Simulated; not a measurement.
# C2H3NO: one molecule under many settings

Aim: run C2H3NO under a spread of inputs, and see what each costs and gives.

Method: the settings change from run to run; program: unnamed code, Gaussian basis.

## (1) The geometry

The geometry comes from an earlier relaxation with PBE0-D4 in a triple-zeta def2 set; it is a stationary point, not always the lowest conformer.

SMILES `NC=C=O`, 7 atoms, charge 0, spin multiplicity 1.

Atoms are counted from 1 here; the program's logs count them from 0.

Bond lengths: N1–C2 1.426 Å, N1–H5 1.010 Å, N1–H6 1.010 Å, C2–C3 1.317 Å, C2–H7 1.084 Å, C3–O4 1.159 Å. Angles: C2–N1–H5 113.5°, C2–N1–H6 113.5°, H5–N1–H6 109.7°, N1–C2–C3 121.5°, N1–C2–H7 120.5°, C3–C2–H7 118.0°, C2–C3–O4 178.5°.

## (2) BHLYP/aug-cc-pVTZ

This run has charge -1, multiplicity 2, atoms shaken by 0.08 Å, D4 dispersion, the search for lower states set to full.

in.yaml reads:

```yaml
crystal:
  periodic: [false, false, false]
  atoms:
    - {symbol: N, position_ang: [-0.642393, 1.068668, -0.296286]}
    - {symbol: C, position_ang: [0.527498, 0.151879, 0.139939]}
    - {symbol: C, position_ang: [0.372981, -1.150214, 0.168846]}
    - {symbol: O, position_ang: [0.522671, -2.261859, 0.111007]}
    - {symbol: H, position_ang: [-0.803848, 0.747477, -1.232095]}
    - {symbol: H, position_ang: [-1.415339, 0.729292, 0.231193]}
    - {symbol: H, position_ang: [1.266791, 0.702945, 0.678266]}
basis:
  gaussian: {orbitals: aug-cc-pVTZ}
total_charge: -1
magnetization: {spin_polarized: true, initial_magnetization: 1}
hamiltonian: {xc: {name: BHLYP}, dispersion: d4}
scf: {lower_state_search: full}
```

Started as:

```bash
$ dft run in.yaml --threads 2 --pin off --events-out ev --progress --plain --max-ram 4352MiB
```

Output:

```text
Functional definition: BHLYP
  name "BHLYP"
  cite "Becke, J. Chem. Phys. 98, 1372 (1993) doi:10.1063/1.464304"
  cite "Becke, Phys. Rev. A 38, 3098 (1988) doi:10.1103/PhysRevA.38.3098"
  cite "Lee, Yang & Parr, Phys. Rev. B 37, 785 (1988) doi:10.1103/PhysRevB.37.785"
  parameter a = 0.5
  exchange = (1 - a)*b88_x + a*exact_x
  correlation = lyp_c
1109 factors; their error is unknown
mean field evaluation 1: about -5653.6300 eV, gradient 2.4e1 eV
mean field evaluation 2: about -5653.1958 eV, gradient 2.7e1 eV
mean field evaluation 4: about -5656.4078 eV, gradient 2.1e0 eV
mean field evaluation 8: about -5656.4664 eV, gradient 2.6e-1 eV
mean field evaluation 16: about -5656.4668 eV, gradient 4.4e-3 eV
mean field evaluation 32: about -5656.0143 eV, gradient 3.5e0 eV
mean field evaluation 64: about -5558.3911 eV, gradient 1.1e2 eV
mean field evaluation 96: about -5563.7904 eV, gradient 9.9e1 eV
mean field evaluation 128: about -5561.4531 eV, gradient 1.0e2 eV
mean field evaluation 160: about -5656.4668 eV, gradient 1.8e-5 eV
mean field evaluation 192: about -5566.6037 eV, gradient 1.0e2 eV
mean field evaluation 224: about -5577.8164 eV, gradient 1.1e2 eV
mean field evaluation 256: about -5655.8526 eV, gradient 9.9e0 eV
mean field evaluation 288: about -5656.2985 eV, gradient 4.3e0 eV
mean field evaluation 320: about -5656.4086 eV, gradient 1.6e0 eV
mean field evaluation 352: about -5656.4590 eV, gradient 4.5e-1 eV
mean field -5656.46683883 eV, -207.8713222361 hartree, gradient 2.0e-5 eV, S^2 0.752160; 16 other end points of the search recorded, 0 dependent functions left out
reference -5656.46697244 eV, -207.8713271462 hartree; 16, 15 occupied and 237, 238 virtual orbitals, 1109 factors
Total energy: -5656.59194778 eV, -207.8759199052 hartree
```

Run time: 61 s. Hardware: 2 threads of Arm Neoverse V2, shared host; peak memory 0.96 GiB.

⟨S²⟩ 0.752.

## (3) wB97/def2-SVP

This run has charge +1, multiplicity 2, a grid of angular degree 11.

in.yaml reads:

```yaml
crystal:
  periodic: [false, false, false]
  atoms:
    - {symbol: N, position_ang: [-0.616368, 0.920039, -0.265941]}
    - {symbol: C, position_ang: [0.508310, 0.187925, 0.217086]}
    - {symbol: C, position_ang: [0.529971, -1.128403, 0.203315]}
    - {symbol: O, position_ang: [0.520935, -2.287217, 0.178479]}
    - {symbol: H, position_ang: [-0.796314, 0.778154, -1.249465]}
    - {symbol: H, position_ang: [-1.461009, 0.754496, 0.262297]}
    - {symbol: H, position_ang: [1.375576, 0.707006, 0.608528]}
basis:
  gaussian: {orbitals: def2-SVP, final_grid: {core_spheres: 5, valence_spheres: 4, degree: 11}}
total_charge: 1
magnetization: {spin_polarized: true, initial_magnetization: 1}
hamiltonian: {xc: {name: wB97}}
```

The command is unchanged.

Output, cut to the lines that bear on the results:

```text
Functional definition: wB97
  name "wB97"
  cite "Chai & Head-Gordon, J. Chem. Phys. 128, 084106 (2008) doi:10.1063/1.2834918"
  cite "Becke, J. Chem. Phys. 107, 8554 (1997) doi:10.1063/1.475007"
[...]
  # The coefficients of nought are those of the uniform gas.
[...]
      + integral(e_c_pw_opposite_spin*poly(b97_u_opposite, 1, cos1, cos2, cos3, cos4))
805 factors; their error is unknown
231 factors; integrals over basis functions are off by at most 2.0e-5 eV
[...]
mean field -5643.74701539 eV, -207.4038773463 hartree, gradient 4.4e-5 eV, S^2 0.761509; 2 other end points of the search recorded, 0 dependent functions left out
reference -5643.74700458 eV, -207.4038769490 hartree; 15, 14 occupied and 56, 57 virtual orbitals, 805 factors
Total energy: -5643.74700458 eV, -207.4038769490 hartree
```

Wall time 1.3 s (2 threads of Arm Neoverse V2, shared host).

⟨S²⟩ 0.762.

## (4) SVWN5/aug-pcseg-2

Set apart from the defaults: coordinates scaled by 0.92, relativity set to scalar.

in.yaml reads:

```yaml
crystal:
  periodic: [false, false, false]
  atoms:
    - {symbol: N, position_ang: [-0.567059, 0.846436, -0.244665]}
    - {symbol: C, position_ang: [0.467645, 0.172891, 0.199719]}
    - {symbol: C, position_ang: [0.487574, -1.038131, 0.187050]}
    - {symbol: O, position_ang: [0.479260, -2.104240, 0.164200]}
    - {symbol: H, position_ang: [-0.732609, 0.715902, -1.149508]}
    - {symbol: H, position_ang: [-1.344128, 0.694136, 0.241313]}
    - {symbol: H, position_ang: [1.265530, 0.650445, 0.559846]}
basis:
  gaussian: {orbitals: aug-pcseg-2}
hamiltonian: {xc: {name: SVWN5}, pseudopotentials: {relativity: scalar}}
output: {forces: true}
```

Same command.

Output, cut to the lines that bear on the results:

```text
Functional definition: SVWN5
  name "SVWN5"
  cite "Dirac, Proc. Camb. Phil. Soc. 26, 376 (1930) doi:10.1017/S0305004100016108"
  cite "Slater, Phys. Rev. 81, 385 (1951) doi:10.1103/PhysRev.81.385"
  cite "Vosko, Wilk & Nusair, Can. J. Phys. 58, 1200 (1980) doi:10.1139/p80-159"
[...]
966 factors; their error is unknown
[...]
mean field -5615.76480268 eV, -206.3755499963 hartree, gradient 2.9e-5 eV, S^2 0.000000; 0 other end points of the search recorded, 0 dependent functions left out
[...]
reference -5615.76485818 eV, -206.3755520359 hartree; 15, 15 occupied and 238, 238 virtual orbitals, 966 factors
Total energy: -5615.76485818 eV, -206.3755520359 hartree
Relativity: scalar
Atom 0 at    -0.567059     0.846436    -0.244665 Å, force     0.330308     3.815866     0.205426 eV/Å
Atom 1 at     0.467645     0.172891     0.199719 Å, force     1.219588     3.889919     0.607434 eV/Å
Atom 2 at     0.487574    -1.038131     0.187050 Å, force     0.473581     5.163092     0.303537 eV/Å
Atom 3 at     0.479260    -2.104240     0.164200 Å, force    -0.127581   -14.240484    -0.312082 eV/Å
Atom 4 at    -0.732609     0.715902    -1.149508 Å, force    -1.050711    -0.296530    -5.125170 eV/Å
Atom 5 at    -1.344128     0.694136     0.241313 Å, force    -4.482795    -0.418967     2.680804 eV/Å
Atom 6 at     1.265530     0.650445     0.559846 Å, force     3.637610     2.087103     1.640052 eV/Å
Dipole moment:    -0.142215     0.037518    -0.061443 e Å
```

Run time: 2.3 s. Hardware: 2 threads of Arm Neoverse V2, shared host.

Largest force 14.244 eV/Å, dipole 0.77 D.

## (5) CCSD/def2-mTZVPP

Set apart from the defaults: density fitting with cc-pVTZ-jkfit.

in.yaml reads:

```yaml
crystal:
  periodic: [false, false, false]
  atoms:
    - {symbol: N, position_ang: [-0.616368, 0.920039, -0.265941]}
    - {symbol: C, position_ang: [0.508310, 0.187925, 0.217086]}
    - {symbol: C, position_ang: [0.529971, -1.128403, 0.203315]}
    - {symbol: O, position_ang: [0.520935, -2.287217, 0.178479]}
    - {symbol: H, position_ang: [-0.796314, 0.778154, -1.249465]}
    - {symbol: H, position_ang: [-1.461009, 0.754496, 0.262297]}
    - {symbol: H, position_ang: [1.375576, 0.707006, 0.608528]}
basis:
  gaussian: {orbitals: def2-mTZVPP, fitting: {mean_field: cc-pVTZ-jkfit}}
hamiltonian: {xc: {name: HF}}
correlation: {method: ccsd}
```

Same command.

Output, cut to the lines that bear on the results:

```text
Functional definition: HF
  name "HF"
  cite "Fock, Z. Phys. 61, 126 (1930) doi:10.1007/BF01340294"
  parent pbe
[...]
406 factors; integrals over basis functions are off by at most 2.4e-1 eV
[...]
mean field -5627.70024090 eV, -206.8141692610 hartree, gradient 1.6e-6 eV, S^2 0.000000; 0 other end points of the search recorded, 0 dependent functions left out
4 core orbitals not correlated: weight in the atoms' cores, before any rotation towards them, 1.000 or more for the frozen orbitals, at most 0.000 for the correlated occupied ones
reference -5627.70024090 eV, -206.8141692610 hartree; 11, 11 occupied and 86, 86 virtual orbitals, 406 factors
second order -17.82878809 eV of doubles, -0.00000000 eV of singles
cycle   1  -17.58865164 eV  change    2.4e-1 eV  update   1.2e-1
[...]
cycle  10  -18.24886314 eV  change    1.7e-5 eV  update   1.6e-5
Total energy: -5645.94910405 eV, -207.4848026120 hartree
```

Wall time 1.9 s (2 threads of Arm Neoverse V2, shared host).

T1 0.016.

## (6) revPBE0/def2-TZVP

Set apart from the defaults: charge -1, multiplicity 2, density fitting with cc-pVTZ-jkfit, D3(BJ) with three-body dispersion, the search for lower states set to light.

in.yaml, as its differences from that of step 5:

```diff
@@ -11,4 +11,7 @@
 basis:
-  gaussian: {orbitals: def2-mTZVPP, fitting: {mean_field: cc-pVTZ-jkfit}}
-hamiltonian: {xc: {name: HF}}
-correlation: {method: ccsd}
+  gaussian: {orbitals: def2-TZVP, fitting: {mean_field: cc-pVTZ-jkfit}}
+total_charge: -1
+magnetization: {spin_polarized: true, initial_magnetization: 1}
+hamiltonian: {xc: {name: revPBE0}, dispersion: d3bjatm}
+scf: {lower_state_search: light}
+output: {forces: true}
```

The command is unchanged.

Output, cut to the lines that bear on the results:

```text
Functional definition: revPBE0
  name "revPBE0"
  cite "Zhang & Yang, Phys. Rev. Lett. 80, 890 (1998) doi:10.1103/PhysRevLett.80.890"
  cite "Adamo & Barone, J. Chem. Phys. 110, 6158 (1999) doi:10.1063/1.478522"
  cite "Perdew, Burke & Ernzerhof, Phys. Rev. Lett. 77, 3865 (1996) doi:10.1103/PhysRevLett.77.3865"
[...]
406 factors; integrals over basis functions are off by at most 7.1e-1 eV
[...]
mean field -5656.79006784 eV, -207.8832006830 hartree, gradient 4.2e-5 eV, S^2 0.755167; 0 other end points of the search recorded, 0 dependent functions left out
[...]
reference -5656.79009905 eV, -207.8832018301 hartree; 16, 15 occupied and 126, 127 virtual orbitals, 406 factors
Total energy: -5657.02814499 eV, -207.8919498568 hartree
Atom 0 at    -0.616368     0.920039    -0.265941 Å, force    -0.468904     2.143298    -0.170037 eV/Å
Atom 1 at     0.508310     0.187925     0.217086 Å, force     0.599985    -1.159154     0.244300 eV/Å
Atom 2 at     0.529971    -1.128403     0.203315 Å, force     0.017825     5.196256     0.101024 eV/Å
Atom 3 at     0.520935    -2.287217     0.178479 Å, force     0.158137    -6.657900    -0.049586 eV/Å
Atom 4 at    -0.796314     0.778154    -1.249465 Å, force    -0.168682    -0.205096    -0.113075 eV/Å
Atom 5 at    -1.461009     0.754496     0.262297 Å, force    -0.196357    -0.205734    -0.053578 eV/Å
Atom 6 at     1.375576     0.707006     0.608528 Å, force     0.057996     0.888330     0.040952 eV/Å
Dipole moment:    -0.177530     0.057864    -0.076790 e Å
```

It took 2.1 s on 2 threads of Arm Neoverse V2, shared host.

Largest force 6.660 eV/Å, ⟨S²⟩ 0.755.

## (7) CCSD(T)/6-31++G**

Set apart from the defaults: multiplicity 3, restricted open-shell orbitals, atoms shaken by 0.03 Å, relativity set to scalar, 2 DIIS vectors, high accuracy.

in.yaml reads:

```yaml
crystal:
  periodic: [false, false, false]
  atoms:
    - {symbol: N, position_ang: [-0.618707, 0.927057, -0.219846]}
    - {symbol: C, position_ang: [0.512131, 0.259707, 0.201793]}
    - {symbol: C, position_ang: [0.520096, -1.143165, 0.221206]}
    - {symbol: O, position_ang: [0.536438, -2.286060, 0.190060]}
    - {symbol: H, position_ang: [-0.787197, 0.737790, -1.233372]}
    - {symbol: H, position_ang: [-1.456451, 0.755683, 0.263244]}
    - {symbol: H, position_ang: [1.386203, 0.719576, 0.611622]}
basis:
  gaussian: {orbitals: "6-31++G**"}
magnetization: {spin_polarized: false, initial_magnetization: 2}
hamiltonian: {xc: {name: HF}, pseudopotentials: {relativity: scalar}}
correlation: {method: ccsd_t, diis_vectors: 2}
accuracy: high
```

Same command.

Output, cut to the lines that bear on the results:

```text
Functional definition: HF
  name "HF"
  cite "Fock, Z. Phys. 61, 126 (1930) doi:10.1007/BF01340294"
  parent pbe
[...]
1928 factors; integrals over basis functions are off by at most 3.4e-9 eV
[...]
mean field -5626.05757507 eV, -206.7538024051 hartree, gradient 2.6e-8 eV, S^2 2.000000; 3 other end points of the search recorded, 0 dependent functions left out
[...]
4 core orbitals not correlated: weight in the atoms' cores, before any rotation towards them, 1.000 or more for the frozen orbitals, at most 0.000 for the correlated occupied ones
reference -5626.05757507 eV, -206.7538024051 hartree; 12, 10 occupied and 78, 80 virtual orbitals, 1928 factors
second order -15.70688985 eV of doubles, -0.13045579 eV of singles
cycle   1  -15.96110367 eV  change   -1.2e-1 eV  update   1.1e-1
[...]
cycle  48  -16.55106734 eV  change   7.6e-10 eV  update   1.5e-9
perturbative correction -0.54569562 eV, -0.0200539441 hartree
Total energy: -5643.15433803 eV, -207.3820968550 hartree
Relativity: scalar
```

Wall time 66 s (2 threads of Arm Neoverse V2, shared host); peak memory 1.2 GiB.

T1 0.025.

## (8) PBE0-DH/def2-TZVPD

Options: charge +1, multiplicity 2, atoms shaken by 0.08 Å.

in.yaml reads:

```yaml
crystal:
  periodic: [false, false, false]
  atoms:
    - {symbol: N, position_ang: [-0.673595, 0.915274, -0.206500]}
    - {symbol: C, position_ang: [0.564107, 0.169917, 0.109468]}
    - {symbol: C, position_ang: [0.567198, -1.181809, 0.240791]}
    - {symbol: O, position_ang: [0.592938, -2.280520, 0.203698]}
    - {symbol: H, position_ang: [-0.761428, 0.690319, -1.338140]}
    - {symbol: H, position_ang: [-1.259821, 0.625485, 0.291396]}
    - {symbol: H, position_ang: [1.316129, 0.775260, 0.577801]}
basis:
  gaussian: {orbitals: def2-TZVPD}
total_charge: 1
magnetization: {spin_polarized: true, initial_magnetization: 1}
hamiltonian: {xc: {name: PBE0-DH}}
```

Same command.

Output, cut to the lines that bear on the results:

```text
Functional definition: PBE0-DH
  name "PBE0-DH"
  cite "Brémond & Adamo, J. Chem. Phys. 135, 024106 (2011) doi:10.1063/1.3604569"
  cite "Perdew, Burke & Ernzerhof, Phys. Rev. Lett. 77, 3865 (1996) doi:10.1103/PhysRevLett.77.3865"
[...]
1187 factors; integrals over basis functions are off by at most 1.3e-3 eV
[...]
mean field -5640.11070731 eV, -207.2702454893 hartree, gradient 2.7e-6 eV, S^2 0.762421; 1 other end points of the search recorded, 0 dependent functions left out
4 core orbitals not correlated: weight in the atoms' cores, before any rotation towards them, 1.000 or more for the frozen orbitals, at most 0.000 for the correlated occupied ones
reference -5640.11072542 eV, -207.2702461548 hartree; 11, 10 occupied and 163, 164 virtual orbitals, 1187 factors
second order -23.32801643 eV of doubles, -0.00000000 eV of singles
Total energy: -5643.02672747 eV, -207.3774072537 hartree
```

Run time: 7 s. Hardware: 2 threads of Arm Neoverse V2, shared host; peak memory 0.44 GiB.

⟨S²⟩ 0.762.

## (9) B3LYP/x2c-TZVPPall

This run has charge -1, multiplicity 2, finite nuclei, D4 dispersion.

in.yaml reads:

```yaml
crystal:
  periodic: [false, false, false]
  atoms:
    - {symbol: N, position_ang: [-0.616368, 0.920039, -0.265941]}
    - {symbol: C, position_ang: [0.508310, 0.187925, 0.217086]}
    - {symbol: C, position_ang: [0.529971, -1.128403, 0.203315]}
    - {symbol: O, position_ang: [0.520935, -2.287217, 0.178479]}
    - {symbol: H, position_ang: [-0.796314, 0.778154, -1.249465]}
    - {symbol: H, position_ang: [-1.461009, 0.754496, 0.262297]}
    - {symbol: H, position_ang: [1.375576, 0.707006, 0.608528]}
basis:
  gaussian: {orbitals: x2c-TZVPPall, nuclear_model: gaussian}
total_charge: -1
magnetization: {spin_polarized: true, initial_magnetization: 1}
hamiltonian: {xc: {name: B3LYP}, dispersion: d4}
output: {forces: true}
```

Launched as before.

Output, cut to the lines that bear on the results:

```text
Functional definition: B3LYP
  name "B3LYP"
  cite "Stephens, Devlin, Chabalowski & Frisch, J. Phys. Chem. 98, 11623 (1994) doi:10.1021/j100096a001"
  cite "Becke, Phys. Rev. A 38, 3098 (1988) doi:10.1103/PhysRevA.38.3098"
  cite "Lee, Yang & Parr, Phys. Rev. B 37, 785 (1988) doi:10.1103/PhysRevB.37.785"
  cite "Vosko, Wilk & Nusair, Can. J. Phys. 58, 1200 (1980) doi:10.1139/p80-159"
[...]
843 factors; their error is unknown
[...]
mean field -5662.87483370 eV, -208.1068117042 hartree, gradient 5.3e-5 eV, S^2 0.753756; 0 other end points of the search recorded, 0 dependent functions left out
[...]
reference -5662.87506782 eV, -208.1068203078 hartree; 16, 15 occupied and 150, 151 virtual orbitals, 843 factors
Total energy: -5663.06131841 eV, -208.1136648906 hartree
Relativity: scalar
Atom 0 at    -0.616368     0.920039    -0.265941 Å, force    -0.443257     2.105319    -0.159526 eV/Å
Atom 1 at     0.508310     0.187925     0.217086 Å, force     0.792148    -1.302282     0.326479 eV/Å
Atom 2 at     0.529971    -1.128403     0.203315 Å, force    -0.062893     5.112314     0.063820 eV/Å
Atom 3 at     0.520935    -2.287217     0.178479 Å, force     0.208809    -6.318508    -0.021135 eV/Å
Atom 4 at    -0.796314     0.778154    -1.249465 Å, force    -0.211328    -0.187352    -0.179436 eV/Å
Atom 5 at    -1.461009     0.754496     0.262297 Å, force    -0.274202    -0.189251    -0.039614 eV/Å
Atom 6 at     1.375576     0.707006     0.608528 Å, force    -0.009278     0.779761     0.009413 eV/Å
Dipole moment:    -0.089440    -0.000747    -0.039082 e Å
```

It took 3.3 s on 2 threads of Arm Neoverse V2, shared host.

Largest force 6.322 eV/Å, ⟨S²⟩ 0.754.

## (10) rPW86-PBE/ANO-RCC-VTZP

in.yaml, as its differences from that of step 9:

```diff
@@ -11,6 +11,4 @@
 basis:
-  gaussian: {orbitals: x2c-TZVPPall, nuclear_model: gaussian}
-total_charge: -1
-magnetization: {spin_polarized: true, initial_magnetization: 1}
-hamiltonian: {xc: {name: B3LYP}, dispersion: d4}
+  gaussian: {orbitals: ANO-RCC-VTZP}
+hamiltonian: {xc: {name: rPW86-PBE}}
 output: {forces: true}
```

The command is unchanged.

Output, cut to the lines that bear on the results:

```text
Functional definition: rPW86-PBE
  name "rPW86-PBE"
  cite "Murray, Lee & Langreth, J. Chem. Theory Comput. 5, 2754 (2009) doi:10.1021/ct900365q"
  cite "Perdew, Burke & Ernzerhof, Phys. Rev. Lett. 77, 3865 (1996) doi:10.1103/PhysRevLett.77.3865"
  parent pbe
[...]
1036 factors; their error is unknown
[...]
mean field -5675.85141493 eV, -208.5836922682 hartree, gradient 4.5e-5 eV, S^2 0.000000; 0 other end points of the search recorded, 0 dependent functions left out
[...]
reference -5675.85154193 eV, -208.5836969356 hartree; 15, 15 occupied and 147, 147 virtual orbitals, 1036 factors
Total energy: -5675.85154193 eV, -208.5836969356 hartree
Relativity: scalar
Atom 0 at    -0.616368     0.920039    -0.265941 Å, force    -0.182479     0.379192    -0.074169 eV/Å
Atom 1 at     0.508310     0.187925     0.217086 Å, force     0.428805     0.076024     0.190374 eV/Å
Atom 2 at     0.529971    -1.128403     0.203315 Å, force     0.046599     1.004237     0.038829 eV/Å
Atom 3 at     0.520935    -2.287217     0.178479 Å, force    -0.036233    -1.501643    -0.042943 eV/Å
Atom 4 at    -0.796314     0.778154    -1.249465 Å, force    -0.096168    -0.022737    -0.248689 eV/Å
Atom 5 at    -1.461009     0.754496     0.262297 Å, force    -0.248123    -0.028409     0.096461 eV/Å
Atom 6 at     1.375576     0.707006     0.608528 Å, force     0.087600     0.093336     0.040136 eV/Å
Dipole moment:    -0.146616     0.123794    -0.061891 e Å
```

It took 6 s on 2 threads of Arm Neoverse V2, shared host.

Largest force 1.503 eV/Å, dipole 0.97 D.

## (11) The runs in one table

| level | charge | multiplicity | geometry | functions | energy (eV) | time |
| --- | --- | --- | --- | --- | --- | --- |
| BHLYP/aug-cc-pVTZ | -1 | 2 | shaken | 253 | -5656.592 | 61 s |
| wB97/def2-SVP | 1 | 2 | relaxed | 71 | -5643.747 | 1.3 s |
| SVWN5/aug-pcseg-2 | 0 | 1 | scaled | 253 | -5615.765 | 2.3 s |
| CCSD/def2-mTZVPP | 0 | 1 | relaxed | 101 | -5645.949 | 1.9 s |
| revPBE0/def2-TZVP | -1 | 2 | relaxed | 142 | -5657.028 | 2.1 s |
| CCSD(T)/6-31++G** | 0 | 3 | shaken | 94 | -5643.154 | 66 s |
| PBE0-DH/def2-TZVPD | 1 | 2 | shaken | 178 | -5643.027 | 7 s |
| B3LYP/x2c-TZVPPall | -1 | 2 | relaxed | 166 | -5663.061 | 3.3 s |
| rPW86-PBE/ANO-RCC-VTZP | 0 | 1 | relaxed | 162 | -5675.852 | 6 s |

## (12) Results

| quantity | value |
| --- | --- |
| runs | 9 |
| quickest | wB97/def2-SVP, 1.3 s |
| slowest | CCSD(T)/6-31++G**, 66 s |
| spread of total energies, same state and geometry | 29.9 eV |

What this shows: CCSD(T)/6-31++G** took 50 times as long as wB97/def2-SVP. The jobs differ in tasks and options as well as level. The totals spread over 30 eV; they can't be compared across methods or bases. At the PBE0-D4/def2-TZVP geometry and in the same state, runs without warnings or point charges leave forces up to 1.50 eV/Å (rPW86-PBE/ANO-RCC-VTZP), against 14.2 eV/Å where the atoms were moved.
